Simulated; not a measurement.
BaZrO₃ (cubic perovskite, Pm-3m) is relaxed with DFT-PBE with PAW potentials. What lattice parameters of the conventional cell result?

a = 4.227 Å.

Is it a metal or does it have a gap at this level?

A gap of 3.18 eV, indirect.

Measured, for comparison: gap (eV) 5.30 [optical gap; temperature not stated; as given in Woong-Jhae Lee, Hyung Joon Kim, Jeonghun Kang et al., Annual Review of Materials Research (2017), arXiv:1707.09778] against 3.18 (no spin–orbit coupling); a (Å) 4.191 [temperature not stated; as given in arXiv:1010.1170] against 4.227. The calculation is for a static lattice.

Symmetry was held in the PBE relaxation. The run is not spin-polarised. Scalar-relativistic: spin–orbit coupling is off unless named, which matters more the heavier the elements.

Potentials: the later of the program's two PAW sets.
